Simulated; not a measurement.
**NS (doublet): from Hartree-Fock to the top rungs at distance N1–S2 = 1.831 Å, 6-31G**

Aim: climb from Hartree-Fock through coupled cluster and multireference methods for NS (doublet) at one geometry and basis, and see what each rung misses.

The runs use an electronic-structure code, Gaussian basis; 6-31G, core rule «outside noble gas», up to 6 orbitals frozen.

Plan: UHF; CCSD(T) on ROHF; CCSD(T) on UHF; BCCD(T) on ROHF; CISD; CCSDT(Q) on ROHF; CCSDT(Q) on UHF; CISDTQ; CCSDTQ on ROHF; CCSDTQ on UHF; CASSCF and MRCISD+Q, 3 electrons in 3 orbitals; CASSCF and NEVPT2, 3 electrons in 3 orbitals; CASSCF and MRCISD+Q, 11 electrons in 8 orbitals; CASSCF and NEVPT2, 11 electrons in 8 orbitals; Full CI.

35 further runs of the same task are left out: 1 for a mislabelled method, 11 for a known fault of the program, 19 that didn't finish, 4 set aside as unsound or not needed.

## Step 1: What is computed

The geometry derives from a PBE0/def2-TZVP stationary point (not a proven minimum). One bond is set to the value named and the two fragments are kept rigid.

2 atoms, charge 0, spin multiplicity 2.

Atoms are counted from 1 here; the program's logs count them from 0.

Bond lengths: N1–S2 1.831 Å.

In the tables R marks a restricted open-shell determinant and U an unrestricted one; 'pair' is the active space of 3 electrons in 3 orbitals; 'valence' is the active space of 11 electrons in 8 orbitals; energies count from the table's Hartree-Fock row.

## Step 2: UHF

The input, in.yaml:

```yaml
crystal:
  periodic: [false, false, false]
  atoms:
    - {symbol: N, position_ang: [0.000000, 0.000000, 0.000000]}
    - {symbol: S, position_ang: [0.000000, 0.000000, 1.831000]}
basis:
  gaussian: {orbitals: 6-31G}
magnetization: {spin_polarized: true, initial_magnetization: 1}
hamiltonian: {xc: hf}
output: {orbitals: {seedname: orbitals}}
```

The run is started by

```
$ dft run in.yaml --threads 1 --pin off --events-out ev --progress --plain --max-ram 2393MiB
```

Standard output:

```text
Functional definition: HF
  name "HF"
  cite "Fock, Z. Phys. 61, 126 (1930) doi:10.1007/BF01340294"
  parent pbe
  exchange = exact_x
  correlation = 0
272 factors; integrals over basis functions are off by at most 1.8e-4 eV
mean field evaluation 1: about -12292.3470 eV, gradient 5.9e0 eV
mean field evaluation 2: about -12292.4275 eV, gradient 6.0e0 eV
mean field evaluation 4: about -12292.9347 eV, gradient 3.1e0 eV
mean field evaluation 8: about -12293.1034 eV, gradient 1.1e0 eV
mean field evaluation 16: about -12295.1881 eV, gradient 2.6e-1 eV
mean field evaluation 32: about -12295.1886 eV, gradient 5.5e-3 eV
mean field evaluation 64: about -12292.7108 eV, gradient 4.0e0 eV
mean field evaluation 96: about -12286.4090 eV, gradient 1.4e1 eV
mean field evaluation 128: about -12290.7328 eV, gradient 9.0e-4 eV
mean field evaluation 160: about -12291.1009 eV, gradient 1.4e0 eV
mean field evaluation 192: about -12275.0090 eV, gradient 1.2e1 eV
mean field -12295.18857674 eV, -451.8398462169 hartree, gradient 2.4e-5 eV, S^2 1.744424; 9 other end points of the search recorded, 0 dependent functions left out
reference -12295.18857674 eV, -451.8398462169 hartree; 12, 11 occupied and 10, 11 virtual orbitals, 272 factors
Total energy: -12295.18857674 eV, -451.8398462169 hartree
```

It took 0.21 s on 1 thread of AMD EPYC 9R45, shared host.

From the report: ⟨S²⟩ of the determinant 1.744 (pure doublet: 0.75). The determinant is far from a pure spin state, so its energy mixes those of several spin states (harmless only where they are near-degenerate, as at dissociation).

## Step 3: CCSD(T) on ROHF

The input, in.yaml:

```yaml
crystal:
  periodic: [false, false, false]
  atoms:
    - {symbol: N, position_ang: [0.000000, 0.000000, 0.000000]}
    - {symbol: S, position_ang: [0.000000, 0.000000, 1.831000]}
basis:
  gaussian: {orbitals: 6-31G}
magnetization: {spin_polarized: false, initial_magnetization: 1}
correlation: {method: ccsd_t, electrons: outside_noble_gas}
```

Launched as before.

Standard output (excerpt; [...] marks lines left out):

```text
Functional definition: HF
  name "HF"
  cite "Fock, Z. Phys. 61, 126 (1930) doi:10.1007/BF01340294"
  parent pbe
[...]
272 factors; integrals over basis functions are off by at most 1.8e-4 eV
[...]
mean field -12293.13642321 eV, -451.7644309659 hartree, gradient 2.7e-6 eV, S^2 0.750000; 7 other end points of the search recorded, 0 dependent functions left out
[...]
determinant -12293.13642321 eV, -451.7644309659 hartree, with singles and doubles -12298.75101468 eV, -451.9707633966 hartree
determinant -12292.80927300 eV, -451.7524084175 hartree, with singles and doubles -12298.52674733 eV, -451.9625217235 hartree
determinant -12292.70552375 eV, -451.7485957028 hartree, with singles and doubles -12298.57536635 eV, -451.9643084394 hartree
determinant -12291.23329818 eV, -451.6944924108 hartree, with singles and doubles -12294.98530078 eV, -451.8323759635 hartree
[...]
determinant -12292.80927300 eV, -451.7524084175 hartree, with singles and doubles -12298.66862019 eV, -451.9677354550 hartree
determinant -12292.70552375 eV, -451.7485957028 hartree, with singles and doubles -12298.61851844 eV, -451.9658942496 hartree
[...]
unrestricted determinant -12295.18857674 eV, -451.8398462169 hartree, S^2 1.7444
6 core orbitals not correlated: weight in the atoms' cores, before any rotation towards them, 1.000 or more for the frozen orbitals, at most 0.000 for the correlated occupied ones
reference -12293.13642321 eV, -451.7644309659 hartree; 6, 5 occupied and 10, 11 virtual orbitals, 272 factors
second order -5.29912036 eV of doubles, -0.04259975 eV of singles
cycle   1  -4.76139928 eV  change    3.3e-1 eV  update   1.8e-1
[...]
cycle  17  -5.62728541 eV  change   -3.1e-6 eV  update   4.3e-6
perturbative correction -0.32420239 eV, -0.0119142180 hartree
WARN: the results are in doubt because among natural orbitals full CI differs from the method by -0.092 eV
Total energy: -12299.08791101 eV, -451.9831441085 hartree
In doubt: among natural orbitals full CI differs from the method by -0.092 eV
```

Run time: 0.72 s. Hardware: 1 thread of AMD EPYC 9R45, shared host.

From the report: correlation -5.9515 eV; T1 0.074; largest double amplitude 0.26. The program marks this result as in doubt; its last lines say why.

## Step 4: CCSD(T) on UHF

in.yaml, as its differences from that of step 3:

```diff
@@ -7,3 +7,3 @@
   gaussian: {orbitals: 6-31G}
-magnetization: {spin_polarized: false, initial_magnetization: 1}
+magnetization: {spin_polarized: true, initial_magnetization: 1}
 correlation: {method: ccsd_t, electrons: outside_noble_gas}
```

Same command.

Standard output (excerpt; [...] marks lines left out):

```text
Functional definition: HF
  name "HF"
  cite "Fock, Z. Phys. 61, 126 (1930) doi:10.1007/BF01340294"
  parent pbe
[...]
272 factors; integrals over basis functions are off by at most 1.8e-4 eV
[...]
mean field -12295.18857674 eV, -451.8398462169 hartree, gradient 1.7e-6 eV, S^2 1.744426; 11 other end points of the search recorded, 0 dependent functions left out
determinant -12295.18857674 eV, -451.8398462169 hartree, with singles and doubles -12298.70019411 eV, -451.9688957750 hartree
determinant -12294.15292596 eV, -451.8017867530 hartree, with singles and doubles -12298.53934573 eV, -451.9629847063 hartree
determinant -12293.28855378 eV, -451.7700216612 hartree, with singles and doubles -12296.72414803 eV, -451.8962774211 hartree
determinant -12292.89059895 eV, -451.7553970908 hartree, with singles and doubles -12298.49586916 eV, -451.9613869717 hartree
[...]
determinant -12295.18857674 eV, -451.8398462169 hartree, with singles and doubles -12298.89570691 eV, -451.9760807380 hartree
determinant -12294.15292596 eV, -451.8017867530 hartree, with singles and doubles -12298.84340321 eV, -451.9741586125 hartree
determinant -12292.89059895 eV, -451.7553970908 hartree, with singles and doubles -12298.61779541 eV, -451.9658676786 hartree
determinant -12293.19134929 eV, -451.7664494620 hartree, with singles and doubles -12298.74352251 eV, -451.9704880645 hartree
6 core orbitals not correlated: weight in the atoms' cores, before any rotation towards them, 1.000 or more for the frozen orbitals, at most 0.000 for the correlated occupied ones
reference -12295.18857674 eV, -451.8398462169 hartree; 6, 5 occupied and 10, 11 virtual orbitals, 272 factors
second order -2.49037535 eV of doubles, -0.00000000 eV of singles
cycle   1  -3.70713232 eV  change   -2.1e-6 eV  update   3.6e-6
perturbative correction -0.17269299 eV, -0.0063463502 hartree
Total energy: -12299.06840205 eV, -451.9824271672 hartree
```

It took 0.75 s on 1 thread of AMD EPYC 9R45, shared host.

From the report: ⟨S²⟩ of the determinant 1.744 (pure doublet: 0.75); correlation -3.8798 eV; T1 0.103; largest double amplitude 0.30. The determinant is far from a pure spin state, so its energy mixes those of several spin states (harmless only where they are near-degenerate, as at dissociation).

## Step 5: BCCD(T) on ROHF

The input, in.yaml:

```yaml
crystal:
  periodic: [false, false, false]
  atoms:
    - {symbol: N, position_ang: [0.000000, 0.000000, 0.000000]}
    - {symbol: S, position_ang: [0.000000, 0.000000, 1.831000]}
basis:
  gaussian: {orbitals: 6-31G}
magnetization: {spin_polarized: false, initial_magnetization: 1}
correlation: {method: bccd_t, electrons: outside_noble_gas}
```

The command is unchanged.

Standard output (excerpt; [...] marks lines left out):

```text
Functional definition: HF
  name "HF"
  cite "Fock, Z. Phys. 61, 126 (1930) doi:10.1007/BF01340294"
  parent pbe
[...]
272 factors; integrals over basis functions are off by at most 1.8e-4 eV
[...]
mean field -12293.13642321 eV, -451.7644309659 hartree, gradient 2.7e-6 eV, S^2 0.750000; 7 other end points of the search recorded, 0 dependent functions left out
[...]
determinant -12293.13642321 eV, -451.7644309659 hartree, with singles and doubles -12298.75101468 eV, -451.9707633966 hartree
determinant -12292.80927300 eV, -451.7524084175 hartree, with singles and doubles -12298.52674733 eV, -451.9625217235 hartree
determinant -12292.70552375 eV, -451.7485957028 hartree, with singles and doubles -12298.57536635 eV, -451.9643084394 hartree
determinant -12291.23329818 eV, -451.6944924108 hartree, with singles and doubles -12294.98530078 eV, -451.8323759635 hartree
[...]
determinant -12292.80927300 eV, -451.7524084175 hartree, with singles and doubles -12298.66862019 eV, -451.9677354550 hartree
determinant -12292.70552375 eV, -451.7485957028 hartree, with singles and doubles -12298.61851844 eV, -451.9658942496 hartree
[...]
unrestricted determinant -12295.18857674 eV, -451.8398462169 hartree, S^2 1.7444
6 core orbitals not correlated: weight in the atoms' cores, before any rotation towards them, 1.000 or more for the frozen orbitals, at most 0.000 for the correlated occupied ones
reference -12293.13642321 eV, -451.7644309659 hartree; 6, 5 occupied and 10, 11 virtual orbitals, 272 factors
second order -5.29912036 eV of doubles, -0.04259975 eV of singles
cycle   1  -5.42795657 eV  change    2.0e-1 eV  update   8.8e-2
[...]
cycle  16  -5.54879290 eV  change    4.1e-6 eV  update   1.2e-5
perturbative correction -0.38651922 eV, -0.0142043193 hartree
WARN: the results are in doubt because among natural orbitals full CI differs from the method by -0.126 eV
Total energy: -12299.07173533 eV, -451.9825496632 hartree
In doubt: among natural orbitals full CI differs from the method by -0.126 eV
```

Wall time 0.75 s (1 thread of AMD EPYC 9R45, shared host).

From the report: correlation -5.9353 eV; largest double amplitude 0.24. The program marks this result as in doubt; its last lines say why.

## Step 6: CISD

in.yaml, as its differences from that of step 5:

```diff
@@ -8,2 +8,2 @@
 magnetization: {spin_polarized: false, initial_magnetization: 1}
-correlation: {method: bccd_t, electrons: outside_noble_gas}
+correlation: {active_space: {ras: {orbitals: [5, 1, 10], electrons: 11, max_holes: 2, max_particles: 2}, fixed_orbitals: true}}
```

Launched as before.

Standard output:

```text
Functional definition: HF
  name "HF"
  cite "Fock, Z. Phys. 61, 126 (1930) doi:10.1007/BF01340294"
  parent pbe
  exchange = exact_x
  correlation = 0
272 factors; integrals over basis functions are off by at most 1.8e-4 eV
mean field evaluation 1: about -12292.2494 eV, gradient 6.9e0 eV
mean field evaluation 2: about -12292.3288 eV, gradient 7.0e0 eV
mean field evaluation 4: about -12292.8046 eV, gradient 2.6e0 eV
mean field evaluation 8: about -12293.1322 eV, gradient 3.1e-1 eV
mean field evaluation 16: about -12277.4161 eV, gradient 3.4e1 eV
mean field evaluation 32: about -12292.3951 eV, gradient 1.2e1 eV
mean field evaluation 64: about -12291.4335 eV, gradient 1.4e0 eV
mean field evaluation 96: about -12279.5673 eV, gradient 2.2e1 eV
mean field -12293.13642321 eV, -451.7644309659 hartree, gradient 2.7e-6 eV, S^2 0.750000; 6 other end points of the search recorded, 0 dependent functions left out
reference -12293.13642321 eV, -451.7644309659 hartree; 12, 11 occupied and 10, 11 virtual orbitals, 272 factors
state -12298.23233087 eV, -451.9517021180 hartree
Total energy: -12298.23233087 eV, -451.9517021180 hartree
```

It took 0.39 s on 1 thread of AMD EPYC 9R45, shared host.

From the report: 1,886 determinants.

## Step 7: CCSDT(Q) on ROHF

in.yaml, as its differences from that of step 6:

```diff
@@ -8,2 +8,2 @@
 magnetization: {spin_polarized: false, initial_magnetization: 1}
-correlation: {active_space: {ras: {orbitals: [5, 1, 10], electrons: 11, max_holes: 2, max_particles: 2}, fixed_orbitals: true}}
+correlation: {method: ccsdt_q, electrons: outside_noble_gas}
```

Same command.

Standard output (excerpt; [...] marks lines left out):

```text
Functional definition: HF
  name "HF"
  cite "Fock, Z. Phys. 61, 126 (1930) doi:10.1007/BF01340294"
  parent pbe
[...]
458 factors; integrals over basis functions are off by at most 4.0e-8 eV
[...]
mean field -12293.13663583 eV, -451.7644387796 hartree, gradient 2.7e-6 eV, S^2 0.750000; 7 other end points of the search recorded, 0 dependent functions left out
[...]
determinant -12293.13663583 eV, -451.7644387796 hartree, with singles and doubles -12298.75119361 eV, -451.9707699722 hartree
determinant -12292.80950489 eV, -451.7524169390 hartree, with singles and doubles -12298.52696514 eV, -451.9625297279 hartree
determinant -12292.70577938 eV, -451.7486050971 hartree, with singles and doubles -12298.57557407 eV, -451.9643160732 hartree
determinant -12291.23348122 eV, -451.6944991377 hartree, with singles and doubles -12294.98549455 eV, -451.8323830841 hartree
[...]
determinant -12292.80950489 eV, -451.7524169390 hartree, with singles and doubles -12298.66882310 eV, -451.9677429116 hartree
determinant -12292.70577938 eV, -451.7486050971 hartree, with singles and doubles -12298.61871812 eV, -451.9659015877 hartree
unrestricted determinant -12295.18874110 eV, -451.8398522571 hartree, S^2 1.7444
6 core orbitals not correlated: weight in the atoms' cores, before any rotation towards them, 1.000 or more for the frozen orbitals, at most 0.000 for the correlated occupied ones
reference -12293.13663583 eV, -451.7644387796 hartree; 6, 5 occupied and 10, 11 virtual orbitals, 458 factors
second order -5.29919226 eV of doubles, -0.04260168 eV of singles
cycle   1  -4.76138471 eV  change    3.4e-1 eV  update   1.9e-1
[...]
cycle  27  -5.98044838 eV  change    1.5e-7 eV  update   7.8e-7
perturbative correction -0.04600262 eV, -0.0016905652 hartree
WARN: these amplitudes may be one of several solutions (largest doubles amplitude 0.28, level shift 0.94 eV)
Total energy: -12299.16308683 eV, -451.9859067690 hartree
```

Run time: 2.8 s. Hardware: 1 thread of AMD EPYC 9R45, shared host.

From the report: correlation -6.0265 eV; T1 0.068; largest double amplitude 0.28. The report flags that the cluster equations may have other roots.

## Step 8: CCSDT(Q) on UHF

in.yaml, as its differences from that of step 7:

```diff
@@ -7,3 +7,3 @@
   gaussian: {orbitals: 6-31G}
-magnetization: {spin_polarized: false, initial_magnetization: 1}
+magnetization: {spin_polarized: true, initial_magnetization: 1}
 correlation: {method: ccsdt_q, electrons: outside_noble_gas}
```

The command is unchanged.

Standard output (excerpt; [...] marks lines left out):

```text
Functional definition: HF
  name "HF"
  cite "Fock, Z. Phys. 61, 126 (1930) doi:10.1007/BF01340294"
  parent pbe
[...]
458 factors; integrals over basis functions are off by at most 4.0e-8 eV
[...]
mean field -12295.18874110 eV, -451.8398522571 hartree, gradient 1.7e-6 eV, S^2 1.744422; 11 other end points of the search recorded, 0 dependent functions left out
determinant -12295.18874110 eV, -451.8398522571 hartree, with singles and doubles -12298.70037451 eV, -451.9689024047 hartree
determinant -12294.15314308 eV, -451.8017947320 hartree, with singles and doubles -12298.53955312 eV, -451.9629923275 hartree
determinant -12293.28874972 eV, -451.7700288617 hartree, with singles and doubles -12296.72434546 eV, -451.8962846764 hartree
determinant -12292.89083420 eV, -451.7554057363 hartree, with singles and doubles -12298.49608694 eV, -451.9613949749 hartree
[...]
determinant -12294.15314308 eV, -451.8017947320 hartree, with singles and doubles -12298.84359914 eV, -451.9741658127 hartree
determinant -12292.89083420 eV, -451.7554057363 hartree, with singles and doubles -12298.61799739 eV, -451.9658751014 hartree
determinant -12293.19156978 eV, -451.7664575650 hartree, with singles and doubles -12298.74370373 eV, -451.9704947241 hartree
6 core orbitals not correlated: weight in the atoms' cores, before any rotation towards them, 1.000 or more for the frozen orbitals, at most 0.000 for the correlated occupied ones
reference -12295.18874110 eV, -451.8398522571 hartree; 6, 5 occupied and 10, 11 virtual orbitals, 458 factors
second order -2.49041138 eV of doubles, -0.00000000 eV of singles
cycle   1  -2.78413236 eV  change   -2.9e-1 eV  update   9.8e-2
[...]
cycle  34  -3.93535065 eV  change   -4.7e-8 eV  update   1.4e-7
perturbative correction -0.05873904 eV, -0.0021586198 hartree
Total energy: -12299.18283078 eV, -451.9866323458 hartree
```

Wall time 2.7 s (1 thread of AMD EPYC 9R45, shared host).

From the report: ⟨S²⟩ of the determinant 1.744 (pure doublet: 0.75); correlation -3.9941 eV; T1 0.112; largest double amplitude 0.35. The determinant is far from a pure spin state, so its energy mixes those of several spin states (harmless only where they are near-degenerate, as at dissociation).

## Step 9: CISDTQ

The input, in.yaml:

```yaml
crystal:
  periodic: [false, false, false]
  atoms:
    - {symbol: N, position_ang: [0.000000, 0.000000, 0.000000]}
    - {symbol: S, position_ang: [0.000000, 0.000000, 1.831000]}
basis:
  gaussian: {orbitals: 6-31G}
magnetization: {spin_polarized: false, initial_magnetization: 1}
correlation: {active_space: {ras: {orbitals: [5, 1, 10], electrons: 11, max_holes: 4, max_particles: 4}, fixed_orbitals: true}}
```

Launched as before.

Standard output:

```text
Functional definition: HF
  name "HF"
  cite "Fock, Z. Phys. 61, 126 (1930) doi:10.1007/BF01340294"
  parent pbe
  exchange = exact_x
  correlation = 0
272 factors; integrals over basis functions are off by at most 1.8e-4 eV
mean field evaluation 1: about -12292.2494 eV, gradient 6.9e0 eV
mean field evaluation 2: about -12292.3288 eV, gradient 7.0e0 eV
mean field evaluation 4: about -12292.8046 eV, gradient 2.6e0 eV
mean field evaluation 8: about -12293.1322 eV, gradient 3.1e-1 eV
mean field evaluation 16: about -12277.4161 eV, gradient 3.4e1 eV
mean field evaluation 32: about -12292.3951 eV, gradient 1.2e1 eV
mean field evaluation 64: about -12291.4335 eV, gradient 1.4e0 eV
mean field evaluation 96: about -12279.5673 eV, gradient 2.2e1 eV
mean field -12293.13642321 eV, -451.7644309659 hartree, gradient 2.7e-6 eV, S^2 0.750000; 6 other end points of the search recorded, 0 dependent functions left out
reference -12293.13642321 eV, -451.7644309659 hartree; 12, 11 occupied and 10, 11 virtual orbitals, 272 factors
state -12299.11380298 eV, -451.9840956208 hartree
Total energy: -12299.11380298 eV, -451.9840956208 hartree
```

It took 8 s on 1 thread of AMD EPYC 9R45, shared host.

From the report: 230,954 determinants.

## Step 10: CCSDTQ on ROHF

in.yaml, as its differences from that of step 9:

```diff
@@ -8,2 +8,2 @@
 magnetization: {spin_polarized: false, initial_magnetization: 1}
-correlation: {active_space: {ras: {orbitals: [5, 1, 10], electrons: 11, max_holes: 4, max_particles: 4}, fixed_orbitals: true}}
+correlation: {method: ccsdtq, electrons: outside_noble_gas}
```

Launched as before.

Standard output (excerpt; [...] marks lines left out):

```text
Functional definition: HF
  name "HF"
  cite "Fock, Z. Phys. 61, 126 (1930) doi:10.1007/BF01340294"
  parent pbe
[...]
458 factors; integrals over basis functions are off by at most 4.0e-8 eV
[...]
mean field -12293.13663583 eV, -451.7644387796 hartree, gradient 2.7e-6 eV, S^2 0.750000; 7 other end points of the search recorded, 0 dependent functions left out
[...]
determinant -12293.13663583 eV, -451.7644387796 hartree, with singles and doubles -12298.75119361 eV, -451.9707699722 hartree
determinant -12292.80950489 eV, -451.7524169390 hartree, with singles and doubles -12298.52696514 eV, -451.9625297279 hartree
determinant -12292.70577938 eV, -451.7486050971 hartree, with singles and doubles -12298.57557407 eV, -451.9643160732 hartree
determinant -12291.23348122 eV, -451.6944991377 hartree, with singles and doubles -12294.98549455 eV, -451.8323830841 hartree
[...]
determinant -12293.13663583 eV, -451.7644387796 hartree, with singles and doubles -12298.76388856 eV, -451.9712365029 hartree
determinant -12292.80950489 eV, -451.7524169390 hartree, with singles and doubles -12298.66882310 eV, -451.9677429116 hartree
determinant -12292.70577938 eV, -451.7486050971 hartree, with singles and doubles -12298.61871812 eV, -451.9659015877 hartree
unrestricted determinant -12295.18874110 eV, -451.8398522571 hartree, S^2 1.7444
6 core orbitals not correlated: weight in the atoms' cores, before any rotation towards them, 1.000 or more for the frozen orbitals, at most 0.000 for the correlated occupied ones
reference -12293.13663583 eV, -451.7644387796 hartree; 6, 5 occupied and 10, 11 virtual orbitals, 458 factors
second order -5.29919226 eV of doubles, -0.04260168 eV of singles
cycle   1  -4.76138355 eV  change    3.4e-1 eV  update   1.9e-1
[...]
cycle  33  -6.03501912 eV  change   -4.2e-7 eV  update   2.4e-7
WARN: these amplitudes may be one of several solutions (largest doubles amplitude 0.29, level shift 0.94 eV)
Total energy: -12299.17165495 eV, -451.9862216416 hartree
```

Run time: 38 s. Hardware: 1 thread of AMD EPYC 9R45, shared host; peak memory 0.49 GiB.

From the report: correlation -6.0350 eV; T1 0.066; largest double amplitude 0.29. The report flags that the cluster equations may have other roots.

[end of part 1 of 2]
